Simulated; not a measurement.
# BSiH₃ (triplet): PBE, BLYP, r2SCAN, B97M-V, PBE0, B3LYP over a scan of the distance B1–H4 along a hydrogen transfer, cc-pVTZ, part 2 of 3

Gaussian basis; cc-pVTZ, all electrons in the functionals. The steps go on from the part before.

### Step 15. r2SCAN, 1.430 Å

in.yaml reads:

```yaml
crystal:
  periodic: [false, false, false]
  atoms:
    - {symbol: B, position_ang: [-1.992158, 0.000000, 0.000000]}
    - {symbol: H, position_ang: [-2.588892, 1.033571, 0.000000]}
    - {symbol: H, position_ang: [-2.588892, -1.033571, 0.000000]}
    - {symbol: H, position_ang: [-0.562158, 0.000000, 0.000000]}
    - {symbol: Si, position_ang: [0.972842, 0.000000, 0.000000]}
basis:
  gaussian: {orbitals: cc-pVTZ}
magnetization: {spin_polarized: true, initial_magnetization: 2}
hamiltonian: {xc: {name: r2SCAN}}
```

The run is started by

```console
dft run in.yaml --threads 2 --pin off --events-out ev --progress --plain --max-ram 16896MiB --backend cuda --devices 0, --max-vram 18GiB
```

Log (excerpt; [...] marks lines left out):

```text
Functional definition: r2SCAN
  name "r2SCAN"
  cite "Furness, Kaplan, Ning, Perdew & Sun, J. Phys. Chem. Lett. 11, 8208 (2020) doi:10.1021/acs.jpclett.0c02405"
  cite "Furness, Kaplan, Ning, Perdew & Sun, J. Phys. Chem. Lett. 11, 9248 (2020) doi:10.1021/acs.jpclett.0c03077"
  parent r2scan
[...]
667 factors; their error is unknown
[...]
mean field -8596.92616165 eV, -315.9312092348 hartree, gradient 3.2e-5 eV, S^2 2.015710; 7 other end points of the search recorded, 0 dependent functions left out
reference -8596.92617436 eV, -315.9312097019 hartree; 12, 10 occupied and 94, 96 virtual orbitals, 667 factors
Total energy: -8596.92617436 eV, -315.9312097019 hartree
```

Run time: 9.5 s. Hardware: 1 × H100 (card shared with other runs) with 2 threads of AMD EPYC 7R13, shared host; peak host memory 0.82 GiB.

From the report: ⟨S²⟩ of the determinant 2.016 (pure triplet: 2.00).

From 1.194 Å: +40.2 kJ/mol.

### Step 16. r2SCAN, 1.525 Å

in.yaml reads:

```yaml
crystal:
  periodic: [false, false, false]
  atoms:
    - {symbol: B, position_ang: [-1.994443, 0.000000, 0.000000]}
    - {symbol: H, position_ang: [-2.591176, 1.033571, 0.000000]}
    - {symbol: H, position_ang: [-2.591176, -1.033571, 0.000000]}
    - {symbol: H, position_ang: [-0.469443, 0.000000, 0.000000]}
    - {symbol: Si, position_ang: [0.970557, 0.000000, 0.000000]}
basis:
  gaussian: {orbitals: cc-pVTZ}
magnetization: {spin_polarized: true, initial_magnetization: 2}
hamiltonian: {xc: {name: r2SCAN}}
```

Same command.

Log (excerpt; [...] marks lines left out):

```text
Functional definition: r2SCAN
  name "r2SCAN"
  cite "Furness, Kaplan, Ning, Perdew & Sun, J. Phys. Chem. Lett. 11, 8208 (2020) doi:10.1021/acs.jpclett.0c02405"
  cite "Furness, Kaplan, Ning, Perdew & Sun, J. Phys. Chem. Lett. 11, 9248 (2020) doi:10.1021/acs.jpclett.0c03077"
  parent r2scan
[...]
667 factors; their error is unknown
[...]
mean field -8596.49894732 eV, -315.9155093978 hartree, gradient 2.2e-5 eV, S^2 2.015957; 8 other end points of the search recorded, 0 dependent functions left out
reference -8596.49896002 eV, -315.9155098645 hartree; 12, 10 occupied and 94, 96 virtual orbitals, 667 factors
Total energy: -8596.49896002 eV, -315.9155098645 hartree
```

Wall time 3.7 s (1 × H100 (card shared with other runs) with 2 threads of AMD EPYC 7R13, shared host); peak host memory 0.81 GiB.

From the report: ⟨S²⟩ of the determinant 2.016 (pure triplet: 2.00).

From 1.194 Å: +81.5 kJ/mol.

### Step 17. B97M-V, 1.194 Å

in.yaml reads:

```yaml
crystal:
  periodic: [false, false, false]
  atoms:
    - {symbol: B, position_ang: [-1.986471, 0.000000, 0.000000]}
    - {symbol: H, position_ang: [-2.583204, 1.033571, 0.000000]}
    - {symbol: H, position_ang: [-2.583204, -1.033571, 0.000000]}
    - {symbol: H, position_ang: [-0.793006, 0.000000, 0.000000]}
    - {symbol: Si, position_ang: [0.978529, 0.000000, 0.000000]}
basis:
  gaussian: {orbitals: cc-pVTZ}
magnetization: {spin_polarized: true, initial_magnetization: 2}
hamiltonian: {xc: {name: B97M-V}}
```

Same command.

Log (excerpt; [...] marks lines left out):

```text
Functional definition: B97M-V
  name "B97M-V"
  cite "Mardirossian & Head-Gordon, J. Chem. Phys. 142, 074111 (2015) doi:10.1063/1.4907719"
  cite "Becke, J. Chem. Phys. 107, 8554 (1997) doi:10.1063/1.475007"
  cite "Vydrov & Van Voorhis, J. Chem. Phys. 133, 244103 (2010) doi:10.1063/1.3521275"
  # Of w^i u^j: cxij and so on, Table III.
[...]
  gx(w, u) = cx00 + cx01*u + cx02*u^2 + (cx10 + cx11*u)*w
[...]
  gos(w, u) = cos00 + cos01*u + cos03*u^3 + cos10*w + cos32*w^3*u^2
[...]
      + integral(e_c_pw_mod_opposite_spin*gos(b97_w_opposite, b97_u_opposite)) + vv10(b, c)
667 factors; their error is unknown
[...]
mean field -8596.91434834 eV, -315.9307751038 hartree, gradient 4.5e-5 eV, S^2 2.010232; 8 other end points of the search recorded, 0 dependent functions left out
reference -8596.91440045 eV, -315.9307770186 hartree; 12, 10 occupied and 94, 96 virtual orbitals, 667 factors
Total energy: -8596.91440045 eV, -315.9307770186 hartree
```

It took 4.9 s on 1 × H100 (card shared with other runs) with 2 threads of AMD EPYC 7R13, shared host; peak host memory 0.86 GiB.

From the report: ⟨S²⟩ of the determinant 2.010 (pure triplet: 2.00).

### Step 18. B97M-V, 1.241 Å

in.yaml reads:

```yaml
crystal:
  periodic: [false, false, false]
  atoms:
    - {symbol: B, position_ang: [-1.987614, 0.000000, 0.000000]}
    - {symbol: H, position_ang: [-2.584347, 1.033571, 0.000000]}
    - {symbol: H, position_ang: [-2.584347, -1.033571, 0.000000]}
    - {symbol: H, position_ang: [-0.746614, 0.000000, 0.000000]}
    - {symbol: Si, position_ang: [0.977386, 0.000000, 0.000000]}
basis:
  gaussian: {orbitals: cc-pVTZ}
magnetization: {spin_polarized: true, initial_magnetization: 2}
hamiltonian: {xc: {name: B97M-V}}
```

Launched as before.

Log (excerpt; [...] marks lines left out):

```text
Functional definition: B97M-V
  name "B97M-V"
  cite "Mardirossian & Head-Gordon, J. Chem. Phys. 142, 074111 (2015) doi:10.1063/1.4907719"
  cite "Becke, J. Chem. Phys. 107, 8554 (1997) doi:10.1063/1.475007"
  cite "Vydrov & Van Voorhis, J. Chem. Phys. 133, 244103 (2010) doi:10.1063/1.3521275"
  # Of w^i u^j: cxij and so on, Table III.
[...]
  gx(w, u) = cx00 + cx01*u + cx02*u^2 + (cx10 + cx11*u)*w
[...]
  gos(w, u) = cos00 + cos01*u + cos03*u^3 + cos10*w + cos32*w^3*u^2
[...]
      + integral(e_c_pw_mod_opposite_spin*gos(b97_w_opposite, b97_u_opposite)) + vv10(b, c)
667 factors; their error is unknown
[...]
mean field -8596.91702743 eV, -315.9308735583 hartree, gradient 3.9e-5 eV, S^2 2.010313; 8 other end points of the search recorded, 0 dependent functions left out
reference -8596.91707953 eV, -315.9308754732 hartree; 12, 10 occupied and 94, 96 virtual orbitals, 667 factors
Total energy: -8596.91707953 eV, -315.9308754732 hartree
```

Wall time 7 s (1 × H100 (card shared with other runs) with 2 threads of AMD EPYC 7R13, shared host); peak host memory 0.86 GiB.

From the report: ⟨S²⟩ of the determinant 2.010 (pure triplet: 2.00).

From 1.194 Å: -0.3 kJ/mol.

### Step 19. B97M-V, 1.336 Å

in.yaml reads:

```yaml
crystal:
  periodic: [false, false, false]
  atoms:
    - {symbol: B, position_ang: [-1.989898, 0.000000, 0.000000]}
    - {symbol: H, position_ang: [-2.586632, 1.033571, 0.000000]}
    - {symbol: H, position_ang: [-2.586632, -1.033571, 0.000000]}
    - {symbol: H, position_ang: [-0.653898, 0.000000, 0.000000]}
    - {symbol: Si, position_ang: [0.975102, 0.000000, 0.000000]}
basis:
  gaussian: {orbitals: cc-pVTZ}
magnetization: {spin_polarized: true, initial_magnetization: 2}
hamiltonian: {xc: {name: B97M-V}}
```

The command is unchanged.

Log (excerpt; [...] marks lines left out):

```text
Functional definition: B97M-V
  name "B97M-V"
  cite "Mardirossian & Head-Gordon, J. Chem. Phys. 142, 074111 (2015) doi:10.1063/1.4907719"
  cite "Becke, J. Chem. Phys. 107, 8554 (1997) doi:10.1063/1.475007"
  cite "Vydrov & Van Voorhis, J. Chem. Phys. 133, 244103 (2010) doi:10.1063/1.3521275"
  # Of w^i u^j: cxij and so on, Table III.
[...]
  gx(w, u) = cx00 + cx01*u + cx02*u^2 + (cx10 + cx11*u)*w
[...]
  gos(w, u) = cos00 + cos01*u + cos03*u^3 + cos10*w + cos32*w^3*u^2
[...]
      + integral(e_c_pw_mod_opposite_spin*gos(b97_w_opposite, b97_u_opposite)) + vv10(b, c)
667 factors; their error is unknown
[...]
mean field -8596.79286884 eV, -315.9263108145 hartree, gradient 4.9e-5 eV, S^2 2.010291; 8 other end points of the search recorded, 0 dependent functions left out
reference -8596.79292094 eV, -315.9263127289 hartree; 12, 10 occupied and 94, 96 virtual orbitals, 667 factors
Total energy: -8596.79292094 eV, -315.9263127289 hartree
```

Run time: 7.5 s. Hardware: 1 × H100 (card shared with other runs) with 2 threads of AMD EPYC 7R13, shared host; peak host memory 0.86 GiB.

From the report: ⟨S²⟩ of the determinant 2.010 (pure triplet: 2.00).

From 1.194 Å: +11.7 kJ/mol.

### Step 20. B97M-V, 1.430 Å

in.yaml reads:

```yaml
crystal:
  periodic: [false, false, false]
  atoms:
    - {symbol: B, position_ang: [-1.992158, 0.000000, 0.000000]}
    - {symbol: H, position_ang: [-2.588892, 1.033571, 0.000000]}
    - {symbol: H, position_ang: [-2.588892, -1.033571, 0.000000]}
    - {symbol: H, position_ang: [-0.562158, 0.000000, 0.000000]}
    - {symbol: Si, position_ang: [0.972842, 0.000000, 0.000000]}
basis:
  gaussian: {orbitals: cc-pVTZ}
magnetization: {spin_polarized: true, initial_magnetization: 2}
hamiltonian: {xc: {name: B97M-V}}
```

The command is unchanged.

Log (excerpt; [...] marks lines left out):

```text
Functional definition: B97M-V
  name "B97M-V"
  cite "Mardirossian & Head-Gordon, J. Chem. Phys. 142, 074111 (2015) doi:10.1063/1.4907719"
  cite "Becke, J. Chem. Phys. 107, 8554 (1997) doi:10.1063/1.475007"
  cite "Vydrov & Van Voorhis, J. Chem. Phys. 133, 244103 (2010) doi:10.1063/1.3521275"
  # Of w^i u^j: cxij and so on, Table III.
[...]
  gx(w, u) = cx00 + cx01*u + cx02*u^2 + (cx10 + cx11*u)*w
[...]
  gos(w, u) = cos00 + cos01*u + cos03*u^3 + cos10*w + cos32*w^3*u^2
[...]
      + integral(e_c_pw_mod_opposite_spin*gos(b97_w_opposite, b97_u_opposite)) + vv10(b, c)
667 factors; their error is unknown
[...]
mean field -8596.52290277 eV, -315.9163897442 hartree, gradient 5.8e-5 eV, S^2 2.010144; 8 other end points of the search recorded, 0 dependent functions left out
reference -8596.52295484 eV, -315.9163916578 hartree; 12, 10 occupied and 94, 96 virtual orbitals, 667 factors
Total energy: -8596.52295484 eV, -315.9163916578 hartree
```

Run time: 11 s. Hardware: 1 × H100 (card shared with other runs) with 2 threads of AMD EPYC 7R13, shared host; peak host memory 0.85 GiB.

From the report: ⟨S²⟩ of the determinant 2.010 (pure triplet: 2.00).

From 1.194 Å: +37.8 kJ/mol.

### Step 21. B97M-V, 1.525 Å

in.yaml reads:

```yaml
crystal:
  periodic: [false, false, false]
  atoms:
    - {symbol: B, position_ang: [-1.994443, 0.000000, 0.000000]}
    - {symbol: H, position_ang: [-2.591176, 1.033571, 0.000000]}
    - {symbol: H, position_ang: [-2.591176, -1.033571, 0.000000]}
    - {symbol: H, position_ang: [-0.469443, 0.000000, 0.000000]}
    - {symbol: Si, position_ang: [0.970557, 0.000000, 0.000000]}
basis:
  gaussian: {orbitals: cc-pVTZ}
magnetization: {spin_polarized: true, initial_magnetization: 2}
hamiltonian: {xc: {name: B97M-V}}
```

The command is unchanged.

Log (excerpt; [...] marks lines left out):

```text
Functional definition: B97M-V
  name "B97M-V"
  cite "Mardirossian & Head-Gordon, J. Chem. Phys. 142, 074111 (2015) doi:10.1063/1.4907719"
  cite "Becke, J. Chem. Phys. 107, 8554 (1997) doi:10.1063/1.475007"
  cite "Vydrov & Van Voorhis, J. Chem. Phys. 133, 244103 (2010) doi:10.1063/1.3521275"
  # Of w^i u^j: cxij and so on, Table III.
[...]
  gx(w, u) = cx00 + cx01*u + cx02*u^2 + (cx10 + cx11*u)*w
[...]
  gos(w, u) = cos00 + cos01*u + cos03*u^3 + cos10*w + cos32*w^3*u^2
[...]
      + integral(e_c_pw_mod_opposite_spin*gos(b97_w_opposite, b97_u_opposite)) + vv10(b, c)
667 factors; their error is unknown
[...]
mean field -8596.09859059 eV, -315.9007965594 hartree, gradient 2.7e-5 eV, S^2 2.009990; 9 other end points of the search recorded, 0 dependent functions left out
reference -8596.09864262 eV, -315.9007984715 hartree; 12, 10 occupied and 94, 96 virtual orbitals, 667 factors
Total energy: -8596.09864262 eV, -315.9007984715 hartree
```

It took 5.5 s on 1 × H100 (card shared with other runs) with 2 threads of AMD EPYC 7R13, shared host; peak host memory 0.86 GiB.

From the report: ⟨S²⟩ of the determinant 2.010 (pure triplet: 2.00).

From 1.194 Å: +78.7 kJ/mol.

### Step 22. PBE0, 1.194 Å

in.yaml reads:

```yaml
crystal:
  periodic: [false, false, false]
  atoms:
    - {symbol: B, position_ang: [-1.986471, 0.000000, 0.000000]}
    - {symbol: H, position_ang: [-2.583204, 1.033571, 0.000000]}
    - {symbol: H, position_ang: [-2.583204, -1.033571, 0.000000]}
    - {symbol: H, position_ang: [-0.793006, 0.000000, 0.000000]}
    - {symbol: Si, position_ang: [0.978529, 0.000000, 0.000000]}
basis:
  gaussian: {orbitals: cc-pVTZ}
magnetization: {spin_polarized: true, initial_magnetization: 2}
hamiltonian: {xc: {name: PBE0}}
output: {orbitals: {seedname: orbitals}}
```

The command is unchanged.

Log (excerpt; [...] marks lines left out):

```text
Functional definition: PBE0
  name "PBE0"
  cite "Adamo & Barone, J. Chem. Phys. 110, 6158 (1999) doi:10.1063/1.478522"
  cite "Perdew, Burke & Ernzerhof, Phys. Rev. Lett. 77, 3865 (1996) doi:10.1103/PhysRevLett.77.3865"
  parent pbe
[...]
676 factors; their error is unknown
[...]
mean field -8594.20299216 eV, -315.8311346017 hartree, gradient 5.0e-5 eV, S^2 2.008514; 4 other end points of the search recorded, 0 dependent functions left out
reference -8594.20302021 eV, -315.8311356325 hartree; 12, 10 occupied and 94, 96 virtual orbitals, 676 factors
Total energy: -8594.20302021 eV, -315.8311356325 hartree
```

It took 4.4 s on 1 × H100 (card shared with other runs) with 2 threads of AMD EPYC 7R13, shared host; peak host memory 0.81 GiB.

From the report: ⟨S²⟩ of the determinant 2.009 (pure triplet: 2.00).

### Step 23. PBE0, 1.241 Å

in.yaml reads:

```yaml
crystal:
  periodic: [false, false, false]
  atoms:
    - {symbol: B, position_ang: [-1.987614, 0.000000, 0.000000]}
    - {symbol: H, position_ang: [-2.584347, 1.033571, 0.000000]}
    - {symbol: H, position_ang: [-2.584347, -1.033571, 0.000000]}
    - {symbol: H, position_ang: [-0.746614, 0.000000, 0.000000]}
    - {symbol: Si, position_ang: [0.977386, 0.000000, 0.000000]}
basis:
  gaussian: {orbitals: cc-pVTZ}
magnetization: {spin_polarized: true, initial_magnetization: 2}
hamiltonian: {xc: {name: PBE0}}
output: {forces: true, orbitals: {seedname: orbitals}}
```

Same command.

Log (excerpt; [...] marks lines left out):

```text
Functional definition: PBE0
  name "PBE0"
  cite "Adamo & Barone, J. Chem. Phys. 110, 6158 (1999) doi:10.1063/1.478522"
  cite "Perdew, Burke & Ernzerhof, Phys. Rev. Lett. 77, 3865 (1996) doi:10.1103/PhysRevLett.77.3865"
  parent pbe
[...]
676 factors; their error is unknown
[...]
mean field -8594.19137018 eV, -315.8307075019 hartree, gradient 5.9e-5 eV, S^2 2.008671; 1 other end points of the search recorded, 0 dependent functions left out
[...]
Atom 1 at    -2.584347     1.033571     0.000000 Å, force     0.391344     0.054680    -0.000000 eV/Å
Atom 2 at    -2.584347    -1.033571     0.000000 Å, force     0.391344    -0.054680    -0.000000 eV/Å
Atom 3 at    -0.746614     0.000000     0.000000 Å, force    -0.775616     0.000000    -0.000000 eV/Å
Atom 4 at     0.977386     0.000000     0.000000 Å, force     0.145320    -0.000000    -0.000000 eV/Å
Dipole moment:    -0.217741     0.000000    -0.000000 e Å
```

It took 2.2 s on 1 × H100 (card shared with other runs) with 2 threads of AMD EPYC 7R13, shared host; peak host memory 0.82 GiB.

From the report: ⟨S²⟩ of the determinant 2.009 (pure triplet: 2.00).

From 1.194 Å: +1.1 kJ/mol.

### Step 24. PBE0, 1.336 Å

in.yaml reads:

```yaml
crystal:
  periodic: [false, false, false]
  atoms:
    - {symbol: B, position_ang: [-1.989898, 0.000000, 0.000000]}
    - {symbol: H, position_ang: [-2.586632, 1.033571, 0.000000]}
    - {symbol: H, position_ang: [-2.586632, -1.033571, 0.000000]}
    - {symbol: H, position_ang: [-0.653898, 0.000000, 0.000000]}
    - {symbol: Si, position_ang: [0.975102, 0.000000, 0.000000]}
basis:
  gaussian: {orbitals: cc-pVTZ}
magnetization: {spin_polarized: true, initial_magnetization: 2}
hamiltonian: {xc: {name: PBE0}}
output: {forces: true, orbitals: {seedname: orbitals}}
```

The command is unchanged.

Log (excerpt; [...] marks lines left out):

```text
Functional definition: PBE0
  name "PBE0"
  cite "Adamo & Barone, J. Chem. Phys. 110, 6158 (1999) doi:10.1063/1.478522"
  cite "Perdew, Burke & Ernzerhof, Phys. Rev. Lett. 77, 3865 (1996) doi:10.1103/PhysRevLett.77.3865"
  parent pbe
[...]
676 factors; their error is unknown
[...]
mean field -8594.03118684 eV, -315.8248208730 hartree, gradient 1.3e-5 eV, S^2 2.008911; 4 other end points of the search recorded, 0 dependent functions left out
[...]
Atom 1 at    -2.586632     1.033571     0.000000 Å, force     0.503085     0.098844     0.000000 eV/Å
Atom 2 at    -2.586632    -1.033571     0.000000 Å, force     0.503085    -0.098844    -0.000000 eV/Å
Atom 3 at    -0.653898     0.000000     0.000000 Å, force    -2.523873    -0.000000    -0.000000 eV/Å
Atom 4 at     0.975102     0.000000     0.000000 Å, force     0.599058    -0.000000     0.000000 eV/Å
Dipole moment:    -0.260884    -0.000000    -0.000000 e Å
```

It took 3.8 s on 1 × H100 (card shared with other runs) with 2 threads of AMD EPYC 7R13, shared host; peak host memory 0.82 GiB.

From the report: ⟨S²⟩ of the determinant 2.009 (pure triplet: 2.00).

From 1.194 Å: +16.6 kJ/mol.

### Step 25. PBE0, 1.430 Å

in.yaml reads:

```yaml
crystal:
  periodic: [false, false, false]
  atoms:
    - {symbol: B, position_ang: [-1.992158, 0.000000, 0.000000]}
    - {symbol: H, position_ang: [-2.588892, 1.033571, 0.000000]}
    - {symbol: H, position_ang: [-2.588892, -1.033571, 0.000000]}
    - {symbol: H, position_ang: [-0.562158, 0.000000, 0.000000]}
    - {symbol: Si, position_ang: [0.972842, 0.000000, 0.000000]}
basis:
  gaussian: {orbitals: cc-pVTZ}
magnetization: {spin_polarized: true, initial_magnetization: 2}
hamiltonian: {xc: {name: PBE0}}
output: {orbitals: {seedname: orbitals}}
```

Launched as before.

Log (excerpt; [...] marks lines left out):

```text
Functional definition: PBE0
  name "PBE0"
  cite "Adamo & Barone, J. Chem. Phys. 110, 6158 (1999) doi:10.1063/1.478522"
  cite "Perdew, Burke & Ernzerhof, Phys. Rev. Lett. 77, 3865 (1996) doi:10.1103/PhysRevLett.77.3865"
  parent pbe
[...]
676 factors; their error is unknown
[...]
mean field -8593.72323269 eV, -315.8135037664 hartree, gradient 3.2e-5 eV, S^2 2.009081; 4 other end points of the search recorded, 0 dependent functions left out
reference -8593.72326095 eV, -315.8135048052 hartree; 12, 10 occupied and 94, 96 virtual orbitals, 676 factors
Total energy: -8593.72326095 eV, -315.8135048052 hartree
```

Run time: 1.7 s. Hardware: 1 × H100 (card shared with other runs) with 2 threads of AMD EPYC 7R13, shared host; peak host memory 0.81 GiB.

From the report: ⟨S²⟩ of the determinant 2.009 (pure triplet: 2.00).

From 1.194 Å: +46.3 kJ/mol.

### Step 26. PBE0, 1.525 Å

in.yaml reads:

```yaml
crystal:
  periodic: [false, false, false]
  atoms:
    - {symbol: B, position_ang: [-1.994443, 0.000000, 0.000000]}
    - {symbol: H, position_ang: [-2.591176, 1.033571, 0.000000]}
    - {symbol: H, position_ang: [-2.591176, -1.033571, 0.000000]}
    - {symbol: H, position_ang: [-0.469443, 0.000000, 0.000000]}
    - {symbol: Si, position_ang: [0.970557, 0.000000, 0.000000]}
basis:
  gaussian: {orbitals: cc-pVTZ}
magnetization: {spin_polarized: true, initial_magnetization: 2}
hamiltonian: {xc: {name: PBE0}}
output: {orbitals: {seedname: orbitals}}
```

The command is unchanged.

Log (excerpt; [...] marks lines left out):

```text
Functional definition: PBE0
  name "PBE0"
  cite "Adamo & Barone, J. Chem. Phys. 110, 6158 (1999) doi:10.1063/1.478522"
  cite "Perdew, Burke & Ernzerhof, Phys. Rev. Lett. 77, 3865 (1996) doi:10.1103/PhysRevLett.77.3865"
  parent pbe
[...]
676 factors; their error is unknown
[...]
mean field -8593.26452397 eV, -315.7966465318 hartree, gradient 5.3e-5 eV, S^2 2.009264; 5 other end points of the search recorded, 0 dependent functions left out
reference -8593.26455194 eV, -315.7966475598 hartree; 12, 10 occupied and 94, 96 virtual orbitals, 676 factors
Total energy: -8593.26455194 eV, -315.7966475598 hartree
```

Wall time 1.9 s (1 × H100 (card shared with other runs) with 2 threads of AMD EPYC 7R13, shared host); peak host memory 0.81 GiB.

From the report: ⟨S²⟩ of the determinant 2.009 (pure triplet: 2.00).

From 1.194 Å: +90.5 kJ/mol.

### Step 27. B3LYP, 1.194 Å

in.yaml reads:

```yaml
crystal:
  periodic: [false, false, false]
  atoms:
    - {symbol: B, position_ang: [-1.986471, 0.000000, 0.000000]}
    - {symbol: H, position_ang: [-2.583204, 1.033571, 0.000000]}
    - {symbol: H, position_ang: [-2.583204, -1.033571, 0.000000]}
    - {symbol: H, position_ang: [-0.793006, 0.000000, 0.000000]}
    - {symbol: Si, position_ang: [0.978529, 0.000000, 0.000000]}
basis:
  gaussian: {orbitals: cc-pVTZ}
magnetization: {spin_polarized: true, initial_magnetization: 2}
hamiltonian: {xc: {name: B3LYP}}
```

The command is unchanged.

Log (excerpt; [...] marks lines left out):

```text
Functional definition: B3LYP
  name "B3LYP"
  cite "Stephens, Devlin, Chabalowski & Frisch, J. Phys. Chem. 98, 11623 (1994) doi:10.1021/j100096a001"
  cite "Becke, Phys. Rev. A 38, 3098 (1988) doi:10.1103/PhysRevA.38.3098"
  cite "Lee, Yang & Parr, Phys. Rev. B 37, 785 (1988) doi:10.1103/PhysRevB.37.785"
  cite "Vosko, Wilk & Nusair, Can. J. Phys. 58, 1200 (1980) doi:10.1139/p80-159"
[...]
676 factors; their error is unknown
[...]
mean field -8599.57729982 eV, -316.0286367655 hartree, gradient 7.0e-5 eV, S^2 2.005246; 6 other end points of the search recorded, 0 dependent functions left out
reference -8599.57752326 eV, -316.0286449769 hartree; 12, 10 occupied and 94, 96 virtual orbitals, 676 factors
Total energy: -8599.57752326 eV, -316.0286449769 hartree
```

Wall time 3.4 s (1 × H100 (card shared with other runs) with 2 threads of AMD EPYC 7R13, shared host); peak host memory 0.81 GiB.

From the report: ⟨S²⟩ of the determinant 2.005 (pure triplet: 2.00).

[end of part 2 of 3]
